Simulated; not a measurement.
# BSiH3 (triplet): one geometry, many settings at distance B1–H4 along a hydrogen transfer = 1.419 Å

What do other methods and options give for BSiH3 (triplet) at this geometry, and how long do they take?

Method: the settings change from run to run; program: unnamed code, Gaussian basis.

11 further runs of the same task are left out: 3 for a known fault of the program, 7 that didn't finish, 1 set aside as unsound or not needed.

### 1 The geometry

The geometry derives from fragments relaxed apart (PBE0/def2-TZVP) and kept rigid, so it is no stationary point. A hydrogen atom is moved between rigid fragments.

5 atoms, charge 0, spin multiplicity 3.

Atoms are counted from 1 here; the program's logs count them from 0.

Bond lengths: B1–H2 1.193 Å, B1–H3 1.193 Å, B1–H4 1.419 Å. Angles: H2–B1–H3 120.0°, H2–B1–H4 120.0°, H3–B1–H4 120.0°.

### 2 MP2 on UHF/6-31G

Input file in.yaml:

```yaml
crystal:
  periodic: [false, false, false]
  atoms:
    - {symbol: B, position_ang: [-2.298742, 0.000000, 0.000000]}
    - {symbol: H, position_ang: [-2.895475, 1.033571, 0.000000]}
    - {symbol: H, position_ang: [-2.895475, -1.033571, 0.000000]}
    - {symbol: H, position_ang: [-0.879742, 0.000000, 0.000000]}
    - {symbol: Si, position_ang: [1.124258, 0.000000, 0.000000]}
basis:
  gaussian: {orbitals: 6-31G}
magnetization: {spin_polarized: true, initial_magnetization: 2}
correlation: {method: mp2, electrons: all}
```

Run with:

```sh
$ dft run in.yaml --threads 1 --pin off --events-out ev --progress --plain --max-ram 2393MiB
```

The program printed:

```text
Functional definition: HF
  name "HF"
  cite "Fock, Z. Phys. 61, 126 (1930) doi:10.1007/BF01340294"
  parent pbe
  exchange = exact_x
  correlation = 0
362 factors; integrals over basis functions are off by at most 2.8e-4 eV
mean field evaluation 1: about -8575.4868 eV, gradient 8.0e0 eV
mean field evaluation 2: about -8575.4824 eV, gradient 8.0e0 eV
mean field evaluation 4: about -8576.6369 eV, gradient 7.7e-1 eV
mean field evaluation 8: about -8576.6612 eV, gradient 9.7e-3 eV
mean field evaluation 16: about -8575.8750 eV, gradient 1.3e-2 eV
mean field evaluation 32: about -8576.6572 eV, gradient 2.1e-1 eV
mean field evaluation 64: about -8575.8759 eV, gradient 3.0e-3 eV
mean field -8576.66122781 eV, -315.1864866521 hartree, gradient 2.1e-6 eV, S^2 2.005839; 13 other end points of the search recorded, 0 dependent functions left out
reference -8576.66122781 eV, -315.1864866521 hartree; 12, 10 occupied and 16, 18 virtual orbitals, 362 factors
second order -2.18731837 eV of doubles, -0.00000000 eV of singles
Total energy: -8578.84854618 eV, -315.2668691196 hartree
```

It took 0.45 s on 1 thread of Arm Neoverse V1, shared host.

From the report: ⟨S²⟩ of the determinant 2.006 (pure triplet: 2.00).

### 3 CISDT/STO-3G

in.yaml: that of step 2 with these lines changed.

```diff
@@ -9,4 +9,5 @@
 basis:
-  gaussian: {orbitals: 6-31G}
-magnetization: {spin_polarized: true, initial_magnetization: 2}
-correlation: {method: mp2, electrons: all}
+  gaussian: {orbitals: STO-3G}
+magnetization: {spin_polarized: false, initial_magnetization: 2}
+correlation: {active_space: {ras: {orbitals: [4, 2, 5], electrons: 10, max_holes: 3, max_particles: 3}, fixed_orbitals: true}}
+output: {forces: true}
```

The command is unchanged.

The program printed (excerpt; [...] marks lines left out):

```text
Functional definition: HF
  name "HF"
  cite "Fock, Z. Phys. 61, 126 (1930) doi:10.1007/BF01340294"
  parent pbe
[...]
194 factors; integrals over basis functions are off by at most 3.7e-5 eV
[...]
mean field -8476.33251463 eV, -311.4994744481 hartree, gradient 1.5e-6 eV, S^2 2.000000; 14 other end points of the search recorded, 0 dependent functions left out
reference -8476.33251463 eV, -311.4994744481 hartree; 12, 10 occupied and 5, 7 virtual orbitals, 194 factors
state -8478.32110468 eV, -311.5725537845 hartree
[...]
Total energy: -8478.32110468 eV, -311.5725537845 hartree
Atom 0 at    -2.298742     0.000000     0.000000 Å, force     3.529921     0.000000     0.000000 eV/Å
Atom 1 at    -2.895475     1.033571     0.000000 Å, force     0.295021    -0.188463    -0.000000 eV/Å
Atom 2 at    -2.895475    -1.033571     0.000000 Å, force     0.295021     0.188463    -0.000000 eV/Å
Atom 3 at    -0.879742     0.000000     0.000000 Å, force    -4.575449    -0.000000     0.000000 eV/Å
Atom 4 at     1.124258     0.000000     0.000000 Å, force     0.455486     0.000000     0.000000 eV/Å
Dipole moment:    -0.143338    -0.000000    -0.000000 e Å
```

Wall time 0.96 s (1 thread of Arm Neoverse V1, shared host).

From the report: 6,556 determinants.

### 4 MP2 on UHF/cc-pVDZ

in.yaml: that of step 3 with these lines changed.

```diff
@@ -9,5 +9,6 @@
 basis:
-  gaussian: {orbitals: STO-3G}
-magnetization: {spin_polarized: false, initial_magnetization: 2}
-correlation: {active_space: {ras: {orbitals: [4, 2, 5], electrons: 10, max_holes: 3, max_particles: 3}, fixed_orbitals: true}}
+  gaussian: {orbitals: cc-pVDZ}
+magnetization: {spin_polarized: true, initial_magnetization: 2}
+hamiltonian: {pseudopotentials: {relativity: none}}
+correlation: {method: mp2, electrons: valence}
 output: {forces: true}
```

The command is unchanged.

The program printed (excerpt; [...] marks lines left out):

```text
Functional definition: HF
  name "HF"
  cite "Fock, Z. Phys. 61, 126 (1930) doi:10.1007/BF01340294"
  parent pbe
[...]
445 factors; integrals over basis functions are off by at most 1.7e-3 eV
[...]
mean field -8577.64842242 eV, -315.2227653850 hartree, gradient 3.4e-6 eV, S^2 2.020622; 13 other end points of the search recorded, 0 dependent functions left out
6 core orbitals not correlated: weight in the atoms' cores, before any rotation towards them, 1.000 or more for the frozen orbitals, at most 0.000 for the correlated occupied ones
reference -8577.64842242 eV, -315.2227653850 hartree; 6, 4 occupied and 35, 37 virtual orbitals, 445 factors
second order -3.92141273 eV of doubles, -0.00000000 eV of singles
[...]
Total energy: -8581.56983515 eV, -315.3668746447 hartree
Atom 0 at    -2.298742     0.000000     0.000000 Å, force     2.478843     0.000000     0.000000 eV/Å
Atom 1 at    -2.895475     1.033571     0.000000 Å, force     0.209244     0.305335    -0.000000 eV/Å
Atom 2 at    -2.895475    -1.033571     0.000000 Å, force     0.209244    -0.305335    -0.000000 eV/Å
Atom 3 at    -0.879742     0.000000     0.000000 Å, force    -2.935446    -0.000000     0.000000 eV/Å
Atom 4 at     1.124258     0.000000     0.000000 Å, force     0.038115    -0.000000     0.000000 eV/Å
Dipole moment:    -0.401578     0.000000    -0.000000 e Å
```

Wall time 1.5 s (1 thread of Arm Neoverse V1, shared host).

From the report: ⟨S²⟩ of the determinant 2.021 (pure triplet: 2.00).

### 5 HF/def2-SVP

in.yaml: that of step 4 with these lines changed.

```diff
@@ -9,6 +9,5 @@
 basis:
-  gaussian: {orbitals: cc-pVDZ}
-magnetization: {spin_polarized: true, initial_magnetization: 2}
-hamiltonian: {pseudopotentials: {relativity: none}}
-correlation: {method: mp2, electrons: valence}
-output: {forces: true}
+  gaussian: {orbitals: def2-SVP}
+magnetization: {spin_polarized: false, initial_magnetization: 2}
+hamiltonian: {xc: hf}
+output: {orbitals: {seedname: orbitals}}
```

Same command.

The program printed:

```text
Functional definition: HF
  name "HF"
  cite "Fock, Z. Phys. 61, 126 (1930) doi:10.1007/BF01340294"
  parent pbe
  exchange = exact_x
  correlation = 0
467 factors; integrals over basis functions are off by at most 1.7e-3 eV
mean field evaluation 1: about -8571.7153 eV, gradient 1.3e1 eV
mean field evaluation 2: about -8571.7320 eV, gradient 1.3e1 eV
mean field evaluation 4: about -8574.0739 eV, gradient 4.3e0 eV
mean field evaluation 8: about -8574.3465 eV, gradient 3.7e-1 eV
mean field evaluation 16: about -8517.4187 eV, gradient 4.1e1 eV
mean field evaluation 32: about -8573.5415 eV, gradient 1.7e0 eV
mean field evaluation 64: about -8573.8204 eV, gradient 1.1e0 eV
mean field evaluation 96: about -8573.5399 eV, gradient 3.4e-6 eV
mean field evaluation 128: about -8552.3022 eV, gradient 2.8e1 eV
mean field -8574.35030008 eV, -315.1015616246 hartree, gradient 1.2e-5 eV, S^2 2.000000; 5 other end points of the search recorded, 0 dependent functions left out
reference -8574.35030008 eV, -315.1015616246 hartree; 12, 10 occupied and 35, 37 virtual orbitals, 467 factors
Total energy: -8574.35030008 eV, -315.1015616246 hartree
```

Run time: 0.78 s. Hardware: 1 thread of Arm Neoverse V1, shared host.

### 6 MRCISD+Q(relaxed)(4,4)/6-31G

in.yaml: that of step 5 with these lines changed.

```diff
@@ -9,5 +9,5 @@
 basis:
-  gaussian: {orbitals: def2-SVP}
+  gaussian: {orbitals: 6-31G}
 magnetization: {spin_polarized: false, initial_magnetization: 2}
-hamiltonian: {xc: hf}
-output: {orbitals: {seedname: orbitals}}
+correlation: {method: fic_mrcisd_q_relaxed, electrons: outside_noble_gas, active_space: {window: {electrons: 4, orbitals: 4}, states: [{multiplicity: 3, weights: [1, 1]}, {multiplicity: 5, weights: [1]}]}}
+accuracy: high
```

The command is unchanged.

The program printed:

```text
Functional definition: HF
  name "HF"
  cite "Fock, Z. Phys. 61, 126 (1930) doi:10.1007/BF01340294"
  parent pbe
  exchange = exact_x
  correlation = 0
630 factors; integrals over basis functions are off by at most 3.4e-9 eV
mean field evaluation 1: about -8575.4670 eV, gradient 1.1e1 eV
mean field evaluation 2: about -8575.4623 eV, gradient 1.1e1 eV
mean field evaluation 4: about -8576.6181 eV, gradient 8.0e-1 eV
mean field evaluation 8: about -8576.6245 eV, gradient 9.5e-4 eV
mean field evaluation 16: about -8575.8224 eV, gradient 1.4e-2 eV
mean field evaluation 32: about -8575.8906 eV, gradient 5.2e-1 eV
mean field evaluation 64: about -8576.5538 eV, gradient 1.0e0 eV
mean field -8576.62450809 eV, -315.1851372275 hartree, gradient 2.9e-8 eV, S^2 2.000000; 13 other end points of the search recorded, 0 dependent functions left out
reference -8576.62450809 eV, -315.1851372275 hartree; 12, 10 occupied and 16, 18 virtual orbitals, 630 factors
state -8576.83210172 eV, -315.1927661526 hartree
state -8576.08642013 eV, -315.1653628595 hartree
contracted CI cycle   1: correlation 0.00000000 eV, 0.0000000000 hartree, residual 1.09e1 eV
contracted CI cycle   2: correlation -2.42699996 eV, -0.0891906034 hartree, residual 1.68e0 eV
contracted CI cycle   3: correlation -2.50352796 eV, -0.0920029557 hartree, residual 4.55e-1 eV
contracted CI cycle   4: correlation -2.50882642 eV, -0.0921976705 hartree, residual 1.26e-1 eV
contracted CI cycle   5: correlation -2.50940744 eV, -0.0922190225 hartree, residual 5.43e-2 eV
contracted CI cycle   6: correlation -2.50953282 eV, -0.0922236302 hartree, residual 2.39e-2 eV
contracted CI cycle   7: correlation -2.50955133 eV, -0.0922243102 hartree, residual 1.00e-2 eV
contracted CI cycle   8: correlation -2.50955392 eV, -0.0922244056 hartree, residual 3.39e-3 eV
contracted CI cycle   9: correlation -2.50955420 eV, -0.0922244159 hartree, residual 1.05e-3 eV
contracted CI cycle  10: correlation -2.50955423 eV, -0.0922244169 hartree, residual 2.98e-4 eV
contracted CI cycle  11: correlation -2.50955423 eV, -0.0922244170 hartree, residual 8.87e-5 eV
contracted CI cycle  12: correlation -2.50955423 eV, -0.0922244170 hartree, residual 2.74e-5 eV
contracted CI cycle  13: correlation -2.50955423 eV, -0.0922244170 hartree, residual 7.98e-6 eV
contracted CI cycle  14: correlation -2.50955423 eV, -0.0922244170 hartree, residual 2.22e-6 eV
contracted CI cycle  15: correlation -2.50955423 eV, -0.0922244170 hartree, residual 6.31e-7 eV
state -8576.83210172 eV, -315.1927661526 hartree; corrected -8579.50840665 eV, -315.2911185449 hartree
contracted CI cycle   1: correlation 0.00000000 eV, 0.0000000000 hartree, residual 1.09e1 eV
contracted CI cycle   2: correlation -2.42187790 eV, -0.0890023713 hartree, residual 1.72e0 eV
contracted CI cycle   3: correlation -2.50404708 eV, -0.0920220330 hartree, residual 4.75e-1 eV
contracted CI cycle   4: correlation -2.51014096 eV, -0.0922459790 hartree, residual 1.31e-1 eV
contracted CI cycle   5: correlation -2.51070221 eV, -0.0922666043 hartree, residual 5.03e-2 eV
contracted CI cycle   6: correlation -2.51078769 eV, -0.0922697458 hartree, residual 1.88e-2 eV
contracted CI cycle   7: correlation -2.51079688 eV, -0.0922700834 hartree, residual 7.27e-3 eV
contracted CI cycle   8: correlation -2.51079822 eV, -0.0922701328 hartree, residual 2.53e-3 eV
contracted CI cycle   9: correlation -2.51079840 eV, -0.0922701392 hartree, residual 7.45e-4 eV
contracted CI cycle  10: correlation -2.51079842 eV, -0.0922701399 hartree, residual 2.46e-4 eV
contracted CI cycle  11: correlation -2.51079842 eV, -0.0922701400 hartree, residual 9.55e-5 eV
contracted CI cycle  12: correlation -2.51079842 eV, -0.0922701400 hartree, residual 2.88e-5 eV
contracted CI cycle  13: correlation -2.51079842 eV, -0.0922701400 hartree, residual 8.64e-6 eV
state -8576.08642013 eV, -315.1653628595 hartree; corrected -8578.76058340 eV, -315.2636365473 hartree
state -8573.72581546 eV, -315.0786122379 hartree
contracted CI cycle   1: correlation 0.00000000 eV, 0.0000000000 hartree, residual 1.06e1 eV
contracted CI cycle   2: correlation -2.24932000 eV, -0.0826609853 hartree, residual 1.60e0 eV
contracted CI cycle   3: correlation -2.32884479 eV, -0.0855834676 hartree, residual 5.01e-1 eV
contracted CI cycle   4: correlation -2.33739569 eV, -0.0858977072 hartree, residual 1.89e-1 eV
contracted CI cycle   5: correlation -2.33906957 eV, -0.0859592210 hartree, residual 9.76e-2 eV
contracted CI cycle   6: correlation -2.33936712 eV, -0.0859701559 hartree, residual 3.03e-2 eV
contracted CI cycle   7: correlation -2.33939459 eV, -0.0859711656 hartree, residual 9.58e-3 eV
contracted CI cycle   8: correlation -2.33939700 eV, -0.0859712541 hartree, residual 3.17e-3 eV
contracted CI cycle   9: correlation -2.33939732 eV, -0.0859712658 hartree, residual 1.34e-3 eV
contracted CI cycle  10: correlation -2.33939739 eV, -0.0859712683 hartree, residual 6.02e-4 eV
contracted CI cycle  11: correlation -2.33939740 eV, -0.0859712687 hartree, residual 2.28e-4 eV
contracted CI cycle  12: correlation -2.33939740 eV, -0.0859712687 hartree, residual 7.62e-5 eV
contracted CI cycle  13: correlation -2.33939740 eV, -0.0859712687 hartree, residual 2.50e-5 eV
contracted CI cycle  14: correlation -2.33939740 eV, -0.0859712687 hartree, residual 7.07e-6 eV
contracted CI cycle  15: correlation -2.33939740 eV, -0.0859712687 hartree, residual 2.20e-6 eV
state -8573.72581546 eV, -315.0786122379 hartree; corrected -8576.21829869 eV, -315.1702093074 hartree
Total energy: -8578.16242958 eV, -315.2416547999 hartree
```

Run time: 1.8 s. Hardware: 1 thread of Arm Neoverse V1, shared host.

From the report: 10 determinants; active occupations (of the averaged states) 1.64, 1.00, 0.68, 0.68.

### 7 MP2 on ROHF/6-31G

in.yaml: that of step 6 with these lines changed.

```diff
@@ -11,3 +11,2 @@
 magnetization: {spin_polarized: false, initial_magnetization: 2}
-correlation: {method: fic_mrcisd_q_relaxed, electrons: outside_noble_gas, active_space: {window: {electrons: 4, orbitals: 4}, states: [{multiplicity: 3, weights: [1, 1]}, {multiplicity: 5, weights: [1]}]}}
-accuracy: high
+correlation: {method: mp2, electrons: all}
```

The command is unchanged.

The program printed (excerpt; [...] marks lines left out):

```text
Functional definition: HF
  name "HF"
  cite "Fock, Z. Phys. 61, 126 (1930) doi:10.1007/BF01340294"
  parent pbe
[...]
362 factors; integrals over basis functions are off by at most 2.8e-4 eV
[...]
mean field -8576.62448283 eV, -315.1851362992 hartree, gradient 2.7e-6 eV, S^2 2.000000; 13 other end points of the search recorded, 0 dependent functions left out
[...]
reference -8576.62448283 eV, -315.1851362992 hartree; 12, 10 occupied and 16, 18 virtual orbitals, 362 factors
second order -2.19412044 eV of doubles, -0.02461468 eV of singles
Total energy: -8578.84321795 eV, -315.2666733109 hartree
```

It took 0.66 s on 1 thread of Arm Neoverse V1, shared host.

### 8 CASSCF(2,9)/cc-pVDZ

in.yaml: that of step 7 with these lines changed.

```diff
@@ -9,4 +9,5 @@
 basis:
-  gaussian: {orbitals: 6-31G}
+  gaussian: {orbitals: cc-pVDZ}
 magnetization: {spin_polarized: false, initial_magnetization: 2}
-correlation: {method: mp2, electrons: all}
+correlation: {active_space: {window: {electrons: 2, orbitals: 9}}}
+output: {forces: true}
```

Launched as before.

The program printed (excerpt; [...] marks lines left out):

```text
Functional definition: HF
  name "HF"
  cite "Fock, Z. Phys. 61, 126 (1930) doi:10.1007/BF01340294"
  parent pbe
[...]
445 factors; integrals over basis functions are off by at most 1.7e-3 eV
[...]
mean field -8577.53171522 eV, -315.2184764747 hartree, gradient 6.1e-6 eV, S^2 2.000000; 13 other end points of the search recorded, 0 dependent functions left out
reference -8577.53171522 eV, -315.2184764747 hartree; 12, 10 occupied and 35, 37 virtual orbitals, 445 factors
state -8577.71234262 eV, -315.2251144089 hartree
[...]
Total energy: -8577.71234262 eV, -315.2251144089 hartree
Atom 0 at    -2.298742     0.000000     0.000000 Å, force     2.420701    -0.000000     0.000000 eV/Å
Atom 1 at    -2.895475     1.033571     0.000000 Å, force     0.329078     0.133946    -0.000000 eV/Å
Atom 2 at    -2.895475    -1.033571     0.000000 Å, force     0.329078    -0.133946     0.000000 eV/Å
Atom 3 at    -0.879742     0.000000     0.000000 Å, force    -3.440557    -0.000000     0.000000 eV/Å
Atom 4 at     1.124258     0.000000     0.000000 Å, force     0.361701     0.000000    -0.000000 eV/Å
Dipole moment:    -0.437087     0.000000    -0.000000 e Å
```

It took 7.5 s on 1 thread of Arm Neoverse V1, shared host.

From the report: 81 determinants; active occupations 0.99, 0.99, 0.00, 0.00, 0.00, 0.00, 0.00, 0.00, 0.00.

### 9 CCSDT on UHF/6-31G

in.yaml: that of step 8 with these lines changed.

```diff
@@ -9,5 +9,5 @@
 basis:
-  gaussian: {orbitals: cc-pVDZ}
-magnetization: {spin_polarized: false, initial_magnetization: 2}
-correlation: {active_space: {window: {electrons: 2, orbitals: 9}}}
+  gaussian: {orbitals: 6-31G}
+magnetization: {spin_polarized: true, initial_magnetization: 2}
+correlation: {method: ccsdt, electrons: outside_noble_gas}
 output: {forces: true}
```

The command is unchanged.

The program printed (excerpt; [...] marks lines left out):

```text
Functional definition: HF
  name "HF"
  cite "Fock, Z. Phys. 61, 126 (1930) doi:10.1007/BF01340294"
  parent pbe
[...]
602 factors; integrals over basis functions are off by at most 1.6e-7 eV
[...]
mean field -8576.66125346 eV, -315.1864875947 hartree, gradient 2.6e-6 eV, S^2 2.005839; 14 other end points of the search recorded, 0 dependent functions left out
determinant -8576.66125346 eV, -315.1864875947 hartree, with singles and doubles -8579.45138597 eV, -315.2890230735 hartree
determinant -8575.87498772 eV, -315.1575928619 hartree, with singles and doubles -8578.70809876 eV, -315.2617077724 hartree
determinant -8575.84651755 eV, -315.1565466025 hartree, with singles and doubles -8578.67413093 eV, -315.2604594776 hartree
determinant -8573.93383440 eV, -315.0862567930 hartree, with singles and doubles -8577.07294397 eV, -315.2016169422 hartree
[...]
reference -8576.66125346 eV, -315.1864875947 hartree; 6, 4 occupied and 16, 18 virtual orbitals, 602 factors
second order -2.05579382 eV of doubles, -0.00000000 eV of singles
cycle   1  -2.54653464 eV  change   -4.9e-1 eV  update   6.3e-2
[...]
cycle  18  -2.84963099 eV  change   -8.1e-9 eV  update   4.3e-7
[...]
Total energy: -8579.51088444 eV, -315.2912096020 hartree
Atom 0 at    -2.298742     0.000000     0.000000 Å, force     2.246750    -0.000000    -0.000000 eV/Å
Atom 1 at    -2.895475     1.033571     0.000000 Å, force     0.210822     0.298785    -0.000000 eV/Å
Atom 2 at    -2.895475    -1.033571     0.000000 Å, force     0.210822    -0.298785     0.000000 eV/Å
Atom 3 at    -0.879742     0.000000     0.000000 Å, force    -2.874645    -0.000000    -0.000000 eV/Å
Atom 4 at     1.124258     0.000000     0.000000 Å, force     0.206250    -0.000000    -0.000000 eV/Å
Dipole moment:    -0.418859     0.000000     0.000000 e Å
```

It took 13 s on 1 thread of Arm Neoverse V1, shared host.

From the report: ⟨S²⟩ of the determinant 2.006 (pure triplet: 2.00); correlation -2.8496 eV; T1 0.015; largest double amplitude 0.08.

### 10 All runs side by side


```
                                                level         correlated  functions  energy (eV)  from UCCSDT(Q) (meV)    time
                                     MP2 on UHF/6-31G                all         28   -8578.8485                        0.45 s
                                         CISDT/STO-3G  outside noble gas         17   -8478.3211                        0.96 s
                                   MP2 on UHF/cc-pVDZ            valence         47   -8581.5698                         1.5 s
                                          HF/def2-SVP                            47   -8574.3503                        0.78 s
MRCISD+Q(relaxed)(4,4)/6-31G (mean of several states)  outside noble gas         28   -8578.1624                         1.8 s
                                    MP2 on ROHF/6-31G                all         28   -8578.8432                        0.66 s
                                  CASSCF(2,9)/cc-pVDZ                            47   -8577.7123                5156.7   7.5 s
                                   CCSDT on UHF/6-31G  outside noble gas         28   -8579.5109                          13 s
```

### 11 Outcome

```
quantity                     value
    runs                         8
quickest  MP2 on UHF/6-31G, 0.45 s
 slowest  CCSDT on UHF/6-31G, 13 s
```

**Reading.** Total energies in different bases, with other cores or another treatment of relativity can't be set against each other. CCSDT on UHF/6-31G took 28 times as long as MP2 on UHF/6-31G; the jobs differ in more than the method. Hartree-Fock, CASSCF and CASCI lack dynamic correlation by design.
